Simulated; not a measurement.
According to PBEsol (plane waves, PAW), BAs in the zinc blende structure (F-43m) relaxes to a = 4.768 Å. B has 4 nearest neighbours from 2.06 Å (tetrahedral); As has 4 nearest neighbours from 2.06 Å (tetrahedral). Its formation energy from the elements is -0.038 eV/atom, with no fitted shifts.

The Kohn–Sham gap is 1.08 eV (indirect). The valence maximum lies at Γ and the conduction minimum on the Γ–X line, 80 % of the way from Γ (6 equivalent valleys). HSE06 on the same cell gives 1.82 eV. Gap from PBEsol with spin–orbit coupling: 1.01 eV. The electron mass is 0.21, 0.21, 1.1 mₑ (principal values).

An equation-of-state fit gives a bulk modulus of 140 GPa. The relaxed-ion elastic constants in GPa are C11 = 278, C12 = 71.7, C44 = 150. The elastic constants imply a Debye temperature near 680 K. Perturbation theory gives ε∞ = 9.87. Born charges are B -0.49, As +0.49 e.

Measured, for comparison: gap (eV) 1.82 [indirect, absorption edge; room temperature; sources disagree; as given in Joon Sang Kang, Man Li, Huan Wu et al., Applied Physics Letters (2019), arXiv:1911.11281] against 1.08 (1.01 with spin–orbit coupling); HSE06 1.82; a (Å) 4.777 [room temperature; as given in M J Lucero, T M Henderson, G E Scuseria, Journal of Physics Condensed Matter (2012), arXiv:1111.4515] against 4.768; B₀ (GPa) 142 [temperature not stated; as given in PMC11618452 (zinc blende boron arsenide), quoting Tian et al.] against 140. The calculation is for a static lattice.

The cell was relaxed with PBEsol under the symmetry of its start. The references are the lowest solids computed at this level, not always the standard phases. Spin–orbit coupling is left out wherever it is not named.

Potentials: the earlier of the program's two PAW sets. The files were generated under PBE; for other functionals the program regenerates the frozen cores, and for LDA and PBEsol the local potential too.
